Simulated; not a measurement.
System: chalcopyrite CdSnP2. Method: RPBE (PAW).

Settings: plane-wave cutoff 520 eV, 8×8×8 k mesh, Fermi–Dirac smearing 0.01 eV, scalar-relativistic PAW data made under PBE.

The volume is varied about its equilibrium value.

Shape and atoms are relaxed at each volume.

```tsv
V (Å³/atom)	P (GPa)	direct gap at Γ (eV)
25.942	2.32	0.414
26.482	1.10	0.322
27.023	0.00	0.233
27.563	-0.97	0.147
28.103	-1.84	0.064
```

A straight line through the gaps at Γ against ln V gives a volume deformation potential dE_g(Γ)/d ln V of -4.4 eV: the gap at Γ widens under compression.

Measured, for comparison: band gap 1.17 eV (temperature not stated, no zero-point or thermal correction, direct or pseudo-direct at Γ; as tabulated in Ghosh et al. (2024), arXiv:2401.16805).

Note: the relaxation could not lower the start's symmetry, so the cell can be a saddle point above a distorted one.

Spin–orbit coupling is not included.
